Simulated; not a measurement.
# CHBSi (triplet): one geometry, many settings at a displaced geometry (v2), part 2 of 2

Gaussian basis; the settings change from run to run. Earlier steps stand in the parts before.

### 8 CCSDT/STO-3G

The input, in.yaml:

```yaml
crystal:
  periodic: [false, false, false]
  atoms:
    - {symbol: B, position_ang: [0.109713, -0.539545, 1.304154]}
    - {symbol: Si, position_ang: [-0.055161, -0.126513, -0.748606]}
    - {symbol: C, position_ang: [0.021459, 0.733390, 0.746426]}
    - {symbol: H, position_ang: [0.104567, 0.573135, -2.023270]}
basis:
  gaussian: {orbitals: STO-3G}
magnetization: {spin_polarized: false, initial_magnetization: 2}
hamiltonian: {xc: {name: PBE0}}
correlation: {method: ccsdt, electrons: outside_noble_gas}
scf: {omitted_lower_state_checks: [cluster_reference]}
```

Launch:

```console
$ dft run in.yaml --threads 1 --pin off --events-out ev --progress --plain --max-ram 2393MiB
```

Log:

```text
Functional definition: PBE0
  name "PBE0"
  cite "Adamo & Barone, J. Chem. Phys. 110, 6158 (1999) doi:10.1063/1.478522"
  cite "Perdew, Burke & Ernzerhof, Phys. Rev. Lett. 77, 3865 (1996) doi:10.1103/PhysRevLett.77.3865"
  parent pbe
  parameter a = 0.25
  parameter kappa = 0.804
  parameter beta = 0.06672455060314922
  exchange = (1 - a)*pbe_x(kappa = kappa, mu = beta*pi^2/3) + a*exact_x
  correlation = pbe_c(beta = beta)
these checks for a lower state are left out or cut short: cluster_reference
359 factors; integrals over basis functions are off by at most 3.3e-8 eV
mean field evaluation 1: about -9477.4318 eV, gradient 2.8e1 eV
mean field evaluation 2: about -9477.4048 eV, gradient 2.8e1 eV
mean field evaluation 4: about -9480.9546 eV, gradient 2.6e0 eV
mean field evaluation 8: about -9480.9992 eV, gradient 1.4e-1 eV
mean field evaluation 16: about -9481.0001 eV, gradient 6.8e-6 eV
mean field -9481.00006354 eV, -348.4203258823 hartree, gradient 6.8e-6 eV, S^2 2.000000; 0 other end points of the search recorded, 0 dependent functions left out
7 core orbitals not correlated: weight in the atoms' cores, before any rotation towards them, 0.999 or more for the frozen orbitals, at most 0.000 for the correlated occupied ones
reference -9460.20344233 eV, -347.6560641493 hartree; 7, 5 occupied and 6, 8 virtual orbitals, 359 factors
second order -4.34882270 eV of doubles, -0.26994267 eV of singles
cycle   1  -4.50703382 eV  change    1.1e-1 eV  update   1.1e-1
cycle   2  -4.89675963 eV  change   -3.9e-1 eV  update   6.1e-2
cycle   3  -5.21744303 eV  change   -3.2e-1 eV  update   3.1e-2
cycle   4  -5.23125309 eV  change   -1.4e-2 eV  update   1.4e-2
cycle   5  -5.24284441 eV  change   -1.2e-2 eV  update   9.1e-3
cycle   6  -5.24841777 eV  change   -5.6e-3 eV  update   4.0e-3
cycle   7  -5.25161185 eV  change   -3.2e-3 eV  update   2.4e-3
cycle   8  -5.25078839 eV  change    8.2e-4 eV  update   1.3e-3
cycle   9  -5.25090019 eV  change   -1.1e-4 eV  update   7.8e-4
cycle  10  -5.25089808 eV  change    2.1e-6 eV  update   4.7e-4
cycle  11  -5.25113586 eV  change   -2.4e-4 eV  update   2.7e-4
cycle  12  -5.25111805 eV  change    1.8e-5 eV  update   1.3e-4
cycle  13  -5.25114877 eV  change   -3.1e-5 eV  update   7.7e-5
cycle  14  -5.25113097 eV  change    1.8e-5 eV  update   4.5e-5
cycle  15  -5.25113605 eV  change   -5.1e-6 eV  update   2.6e-5
cycle  16  -5.25114044 eV  change   -4.4e-6 eV  update   1.6e-5
cycle  17  -5.25114239 eV  change   -1.9e-6 eV  update   1.0e-5
cycle  18  -5.25114110 eV  change    1.3e-6 eV  update   5.6e-6
cycle  19  -5.25114321 eV  change   -2.1e-6 eV  update   3.4e-6
cycle  20  -5.25114351 eV  change   -3.0e-7 eV  update   2.0e-6
cycle  21  -5.25114415 eV  change   -6.4e-7 eV  update   1.2e-6
Total energy: -9465.45458648 eV, -347.8490401374 hartree
Checks for a lower state left out: cluster_reference
```

It took 2.3 s on 1 thread of Arm Neoverse N1, shared host.

From the report: correlation -5.2511 eV; T1 0.019; largest double amplitude 0.10. The orbitals are Kohn-Sham ones, so correlation energy and T1 don't compare with those on Hartree-Fock orbitals.

### 9 CCSD/cc-pVDZ

in.yaml, as its differences from that of step 8:

```diff
@@ -8,6 +8,7 @@
 basis:
-  gaussian: {orbitals: STO-3G}
+  gaussian: {orbitals: cc-pVDZ}
 magnetization: {spin_polarized: false, initial_magnetization: 2}
-hamiltonian: {xc: {name: PBE0}}
-correlation: {method: ccsdt, electrons: outside_noble_gas}
+hamiltonian: {xc: {name: PBE}}
+correlation: {method: ccsd, electrons: outside_noble_gas, diis_vectors: 4}
 scf: {omitted_lower_state_checks: [cluster_reference]}
+output: {forces: true}
```

Launched as before.

Log:

```text
Functional definition: PBE
  name "PBE"
  cite "Perdew, Burke & Ernzerhof, Phys. Rev. Lett. 77, 3865 (1996) doi:10.1103/PhysRevLett.77.3865"
  parent pbe
  parameter kappa = 0.804
  parameter beta = 0.06672455060314922
  exchange = pbe_x(kappa = kappa, mu = beta*pi^2/3)
  correlation = pbe_c(beta = beta)
these checks for a lower state are left out or cut short: cluster_reference
493 factors; integrals over basis functions are off by at most 1.1e-3 eV
mean field evaluation 1: about -9582.3174 eV, gradient 6.1e1 eV
mean field evaluation 2: about -9582.3144 eV, gradient 6.1e1 eV
mean field evaluation 4: about -9588.3865 eV, gradient 3.4e1 eV
mean field evaluation 8: about -9594.2220 eV, gradient 5.6e-1 eV
mean field evaluation 16: about -9594.2240 eV, gradient 4.4e-4 eV
mean field evaluation 32: about -9578.2456 eV, gradient 1.7e1 eV
mean field -9594.22396910 eV, -352.5812276657 hartree, gradient 7.5e-6 eV, S^2 2.000000; 0 other end points of the search recorded, 0 dependent functions left out
7 core orbitals not correlated: weight in the atoms' cores, before any rotation towards them, 1.000 or more for the frozen orbitals, at most 0.000 for the correlated occupied ones
reference -9573.58859651 eV, -351.8228917103 hartree; 7, 5 occupied and 37, 39 virtual orbitals, 493 factors
second order -7.93329806 eV of doubles, -0.54488310 eV of singles
cycle   1  -8.06455898 eV  change    4.1e-1 eV  update   1.1e-1
cycle   2  -8.42517046 eV  change   -3.6e-1 eV  update   3.8e-2
cycle   3  -8.51149517 eV  change   -8.6e-2 eV  update   1.4e-2
cycle   4  -8.51525651 eV  change   -3.8e-3 eV  update   5.3e-3
cycle   5  -8.51712813 eV  change   -1.9e-3 eV  update   2.9e-3
cycle   6  -8.51591237 eV  change    1.2e-3 eV  update   1.1e-3
cycle   7  -8.51669730 eV  change   -7.8e-4 eV  update   5.7e-4
cycle   8  -8.51649289 eV  change    2.0e-4 eV  update   2.9e-4
cycle   9  -8.51671417 eV  change   -2.2e-4 eV  update   1.7e-4
cycle  10  -8.51664429 eV  change    7.0e-5 eV  update   1.0e-4
cycle  11  -8.51664988 eV  change   -5.6e-6 eV  update   5.8e-5
cycle  12  -8.51666780 eV  change   -1.8e-5 eV  update   3.3e-5
cycle  13  -8.51665492 eV  change    1.3e-5 eV  update   1.6e-5
cycle  14  -8.51666417 eV  change   -9.2e-6 eV  update   8.5e-6
cycle  15  -8.51665758 eV  change    6.6e-6 eV  update   4.2e-6
cycle  16  -8.51665972 eV  change   -2.1e-6 eV  update   1.9e-6
cycle  17  -8.51665924 eV  change    4.8e-7 eV  update   1.2e-6
the calculation of the forces begins
Total energy: -9582.10525575 eV, -352.1358731644 hartree
Atom 0 at     0.109713    -0.539545     1.304154 Å, force     0.125135    -1.722446     1.220450 eV/Å
Atom 1 at    -0.055161    -0.126513    -0.748606 Å, force    -0.166011    -1.056335    -0.754181 eV/Å
Atom 2 at     0.021459     0.733390     0.746426 Å, force    -0.036702     2.272103     0.284312 eV/Å
Atom 3 at     0.104567     0.573135    -2.023270 Å, force     0.077578     0.506678    -0.750581 eV/Å
Dipole moment:    -0.005067    -0.156037    -0.317845 e Å
Checks for a lower state left out: cluster_reference
```

It took 11 s on 1 thread of Arm Neoverse N1, shared host.

From the report: correlation -8.5167 eV; T1 0.026; largest double amplitude 0.06. The orbitals are Kohn-Sham ones, so correlation energy and T1 don't compare with those on Hartree-Fock orbitals.

### 10 BCCD(T) on UHF/def2-SVP

The input, in.yaml:

```yaml
crystal:
  periodic: [false, false, false]
  atoms:
    - {symbol: B, position_ang: [0.109713, -0.539545, 1.304154]}
    - {symbol: Si, position_ang: [-0.055161, -0.126513, -0.748606]}
    - {symbol: C, position_ang: [0.021459, 0.733390, 0.746426]}
    - {symbol: H, position_ang: [0.104567, 0.573135, -2.023270]}
basis:
  gaussian: {orbitals: def2-SVP}
magnetization: {spin_polarized: true, initial_magnetization: 2}
correlation: {method: bccd_t, electrons: valence}
output: {forces: true}
```

Same command.

Log:

```text
Functional definition: HF
  name "HF"
  cite "Fock, Z. Phys. 61, 126 (1930) doi:10.1007/BF01340294"
  parent pbe
  exchange = exact_x
  correlation = 0
508 factors; integrals over basis functions are off by at most 1.1e-3 eV
mean field evaluation 1: about -9567.2802 eV, gradient 2.0e1 eV
mean field evaluation 2: about -9567.3225 eV, gradient 2.0e1 eV
mean field evaluation 4: about -9570.2765 eV, gradient 3.3e0 eV
mean field evaluation 8: about -9570.5827 eV, gradient 4.1e-1 eV
mean field evaluation 16: about -9570.5930 eV, gradient 2.1e-6 eV
mean field evaluation 32: about -9568.1032 eV, gradient 1.9e0 eV
mean field evaluation 64: about -9568.3081 eV, gradient 8.7e-2 eV
mean field -9570.59297570 eV, -351.7128046762 hartree, gradient 2.1e-6 eV, S^2 2.105831; 0 other end points of the search recorded, 0 dependent functions left out
7 core orbitals not correlated: weight in the atoms' cores, before any rotation towards them, 1.000 or more for the frozen orbitals, at most 0.000 for the correlated occupied ones
reference -9570.59297570 eV, -351.7128046762 hartree; 7, 5 occupied and 37, 39 virtual orbitals, 508 factors
second order -6.82864862 eV of doubles, -0.00000000 eV of singles
cycle   1  -7.22411875 eV  change   -4.0e-1 eV  update   1.0e-1
cycle   2  -7.57225542 eV  change   -3.5e-1 eV  update   4.3e-2
cycle   3  -7.65588477 eV  change   -8.4e-2 eV  update   2.9e-2
cycle   4  -7.63989619 eV  change    1.6e-2 eV  update   1.5e-2
cycle   5  -7.63740398 eV  change    2.5e-3 eV  update   8.3e-3
cycle   6  -7.63583470 eV  change    1.6e-3 eV  update   5.1e-3
cycle   7  -7.63402593 eV  change    1.8e-3 eV  update   2.7e-3
cycle   8  -7.63322056 eV  change    8.1e-4 eV  update   1.4e-3
cycle   9  -7.63344749 eV  change   -2.3e-4 eV  update   6.7e-4
cycle  10  -7.63290339 eV  change    5.4e-4 eV  update   3.6e-4
cycle  11  -7.63318613 eV  change   -2.8e-4 eV  update   2.1e-4
cycle  12  -7.63317696 eV  change    9.2e-6 eV  update   1.2e-4
cycle  13  -7.63322776 eV  change   -5.1e-5 eV  update   6.7e-5
cycle  14  -7.63322967 eV  change   -1.9e-6 eV  update   3.8e-5
cycle  15  -7.63321056 eV  change    1.9e-5 eV  update   2.0e-5
cycle  16  -7.63320604 eV  change    4.5e-6 eV  update   9.4e-6
cycle  17  -7.63320409 eV  change    1.9e-6 eV  update   5.1e-6
cycle  18  -7.63320544 eV  change   -1.3e-6 eV  update   2.9e-6
cycle  19  -7.63320660 eV  change   -1.2e-6 eV  update   1.5e-6
cycle  20  -7.63320660 eV  change   -3.2e-9 eV  update   8.5e-7
perturbative correction -0.50843378 eV, -0.0186845969 hartree
the calculation of the forces begins
Total energy: -9578.73461609 eV, -352.0120044417 hartree
Atom 0 at     0.109713    -0.539545     1.304154 Å, force     0.117258    -1.565753     1.021266 eV/Å
Atom 1 at    -0.055161    -0.126513    -0.748606 Å, force    -0.146798    -0.869371    -0.480557 eV/Å
Atom 2 at     0.021459     0.733390     0.746426 Å, force    -0.047360     1.999319     0.121982 eV/Å
Atom 3 at     0.104567     0.573135    -2.023270 Å, force     0.076900     0.435804    -0.662691 eV/Å
Dipole moment:    -0.002800    -0.136145    -0.319887 e Å
```

It took 15 s on 1 thread of Arm Neoverse N1, shared host.

From the report: ⟨S²⟩ of the determinant 2.106 (pure triplet: 2.00); correlation -8.1416 eV; largest double amplitude 0.06.

### 11 All runs side by side

Where basis and cores are those of an earlier UCCSDT(Q)/cc-pVDZ run (-9582.8305 eV), and the state is the same kind, the miss against it is given.

| level | correlated | functions | energy (eV) | from UCCSDT(Q) (meV) | time |
| --- | --- | --- | --- | --- | --- |
| CCSD on ROHF/cc-pVDZ | outside noble gas | 51 | -9582.2614 | 569.1 | 12 s |
| BCCD on UHF/STO-3G | outside noble gas | 20 | -9465.1704 |  | 0.4 s |
| CCSD(T)/def2-SVP (on PBE orbitals) | valence | 51 | -9578.6336 |  | 5.5 s |
| MP2 on UHF/cc-pVDZ | all | 51 | -9581.7197 |  | 0.79 s |
| CCSDT on UHF/6-31G | outside noble gas | 33 | -9577.6037 |  | 13 s |
| CCSD on UHF/cc-pVDZ (beside a point charge) | valence | 51 | -9582.2920 |  | 4.5 s |
| CCSDT/STO-3G (on PBE0 orbitals) | outside noble gas | 20 | -9465.4546 |  | 2.3 s |
| CCSD/cc-pVDZ (on PBE orbitals) | outside noble gas | 51 | -9582.1053 | 725.2 | 11 s |
| BCCD(T) on UHF/def2-SVP | valence | 51 | -9578.7346 |  | 15 s |

### 12 Summary of results

The summary covers parts 1 to 2.

| quantity | value |
| --- | --- |
| runs | 9 |
| quickest | BCCD on UHF/STO-3G, 0.4 s |
| slowest | BCCD(T) on UHF/def2-SVP, 15 s |

What this shows: Total energies in different bases, with other cores or another treatment of relativity can't be set against each other. BCCD(T) on UHF/def2-SVP took 36 times as long as BCCD on UHF/STO-3G; the jobs differ in more than the method. Among the correlated runs with a miss given, it spans +569 to +725 meV. Cores frozen from Kohn-Sham orbitals shift the total energy.
